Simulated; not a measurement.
# C₂H₆ (SMILES CC): a rigid scan of the bond length C2–H6

How does the energy rise as the bond length C2–H6 leaves its equilibrium value, and do density functionals follow CCSD(T)? No other atom is relaxed.

Computed with an electronic-structure code, Gaussian basis. Level: single points in def2-TZVPP.

Levels: PBE-D4, r2SCAN-D4, PBE0-D4, B3LYP-D4, wB97M-V, Hartree-Fock, MP2, CCSD, CCSD(T). The scan takes 0.896, 0.942, 1.009, 1.088, 1.176, 1.270, 1.370, 1.475, 1.584 Å.

Correlated methods freeze the cores. B3LYP uses VWN-RPA correlation.

42 further runs of the same task are left out: 42 set aside as unsound or not needed.

## (1) Where the work starts

The minimum, relaxed at PBE0-D4: SMILES `CC`, 8 atoms, charge 0, spin multiplicity 1.

Atoms are counted from 1 here; the program's logs count them from 0.

Bond lengths: C1–C2 1.519 Å, C1–H3 1.093 Å, C1–H4 1.093 Å, C1–H5 1.093 Å, C2–H6 1.093 Å, C2–H7 1.093 Å, C2–H8 1.093 Å. Angles: C2–C1–H3 111.4°, C2–C1–H4 111.4°, C2–C1–H5 111.4°, H3–C1–H4 107.5°, H3–C1–H5 107.5°, H4–C1–H5 107.5°, C1–C2–H6 111.4°, C1–C2–H7 111.4°, C1–C2–H8 111.4°, H6–C2–H7 107.5°, H6–C2–H8 107.5°, H7–C2–H8 107.5°.

As a file:

```csv
atom,x (Å),y (Å),z (Å)
C1,-0.3268,0.1322,-0.6725
C2,0.3268,-0.1322,0.6725
H3,0.0705,-0.5296,-1.4459
H4,-1.4071,-0.0257,-0.6290
H5,-0.1586,1.1602,-1.0024
H6,-0.0704,0.5296,1.4459
H7,1.4071,0.0256,0.6289
H8,0.1585,-1.1601,1.0025
```

Energies of the minimum (eV), from earlier single points: PBE-D4 -2169.71094, r2SCAN-D4 -2171.49164, PBE0-D4 -2170.22409, B3LYP-D4 -2173.38729, wB97M-V -2171.32198, CCSD(T) -2168.07918.

At the minimum the bond length C2–H6 is 1.093 Å.

## (2) C2–H6 = 0.896 Å

ccsdt-tzvpp/in.yaml

```yaml
crystal:
  periodic: [false, false, false]
  atoms:
    - {symbol: C, position_ang: [-0.326768, 0.132190, -0.672504]}
    - {symbol: C, position_ang: [0.326766, -0.132188, 0.672507]}
    - {symbol: H, position_ang: [0.070462, -0.529575, -1.445884]}
    - {symbol: H, position_ang: [-1.407055, -0.025697, -0.628957]}
    - {symbol: H, position_ang: [-0.158626, 1.160154, -1.002443]}
    - {symbol: H, position_ang: [0.001073, 0.410535, 1.306693]}
    - {symbol: H, position_ang: [1.407064, 0.025616, 0.628938]}
    - {symbol: H, position_ang: [0.158549, -1.160127, 1.002486]}
basis:
  gaussian: {orbitals: def2-TZVPP}
correlation: {method: ccsd_t}
```

The command line of these runs was not kept.

After this run come: C2–H6 = 0.942 Å; C2–H6 = 1.009 Å; C2–H6 = 1.088 Å; C2–H6 = 1.176 Å; C2–H6 = 1.270 Å; C2–H6 = 1.370 Å; C2–H6 = 1.475 Å; C2–H6 = 1.584 Å.

Q: Predict the outcome of this session. Wanted: highest point, CCSD(T); lowest point, CCSD(T); minimum along the scan, CCSD(T); RMS deviation from CCSD(T); largest T1 diagnostic.

**Answer**, as computed:

| quantity | value |
| --- | --- |
| highest point, CCSD(T) | 39.9 kcal/mol at 1.584 Å |
| lowest point, CCSD(T) | 0.0 kcal/mol at 1.093 Å |
| minimum along the scan, CCSD(T) | 1.091 Å |
| curvature there | 33.4 eV/Å² |
| RMS deviation from CCSD(T) | PBE-D4 1.4, r2SCAN-D4 0.1, PBE0-D4 0.4, B3LYP-D4 0.3, wB97M-V 0.7, Hartree-Fock 2.4, MP2 1.3, CCSD 0.4 kcal/mol |
| largest T1 diagnostic | 0.012 |

What this shows: A polynomial through the near points puts the CCSD(T) minimum 0.002 Å below the PBE0-D4 value. It is steeper on the short side than on the long one. Curvature against CCSD(T): PBE-D4 -5 %, Hartree-Fock +7 %. r2SCAN-D4 follows the CCSD(T) curve best and Hartree-Fock worst.

**Sources of the measured values.**

Gas-phase NMR on pure $^{13}$C-enriched ethane at room temperature, extrapolated to zero density, gives absolute isotropic shieldings for $^{13}$C$_2$H$_6$ of $180.775 \pm 0.002$ ppm for carbon and $29.889 \pm 0.002$ ppm for hydrogen [1]. Both rest on adopted shieldings of liquid TMS, $186.37$ and $32.815$ ppm [1], so the absolute carbon scale is less certain than the quoted error suggests. The spin–spin couplings are $^1J(\mathrm{C,H}) = 124.98 \pm 0.03$ Hz, $^1J(\mathrm{C,C}) = 35.00 \pm 0.02$ Hz, $^2J(\mathrm{C,H}) = -4.79 \pm 0.02$ Hz and $^3J(\mathrm{H,H}) = 8.08 \pm 0.02$ Hz [1]. The last is an average over internal rotation, to be compared with a weighted mean of gauche and trans couplings. Earlier measurements quoted in the same paper differ from these couplings by up to about $0.6$ Hz [1].

The infrared bands come from ethane formed within ices, not from the gas. The CH$_3$ rock lies at $822$ cm$^{-1}$ in a UV-irradiated CH$_3$OH:CH$_4$ ice at 30 K [2]. In an ice grown from C$_2$H$_2$, CO and H on gold at 10 K, bands at $1371$ and $2882$ cm$^{-1}$ are assigned to $\nu_6$ and $\nu_5$ [3]. Ethane produced from acetic acid in xenon at 10 K absorbs at $2880$ and $2973$ cm$^{-1}$ [4]; the lower band agrees with the $\nu_5$ position to $2$ cm$^{-1}$. Against a static calculation at the equilibrium geometry, vibrational averaging lowers both shieldings, while the C–H stretching bands fall roughly $100$ cm$^{-1}$ or more below harmonic values, mostly through anharmonicity and only by about $10$ cm$^{-1}$ through the surroundings.

Sources

[1] "Gas-Phase Studies of NMR Shielding and Indirect Spin–Spin Coupling in 13C-Enriched Ethane and Ethylene" (2024, doi:10.3390/molecules29184460)
[2] "Formation rates of complex organics in UV irradiated CH3OH-rich ices I: Experiments" (2009, arXiv:0908.1169)
[3] "Formation of interstellar propanal and 1-propanol ice: a pathway involving solid-state CO hydrogenation" (2019, arXiv:1905.07801)
[4] "UV-photoprocessing of acetic acid (CH3COOH)-bearing interstellar ice analogs" (2023, arXiv:2312.01845)

Time and hardware: 220 timed runs behind this (inputs of 8 atoms) needed 1.5 to 14 s of wall time each (median 3.1 s), on 2 threads (processor not recorded). The program was a development build.
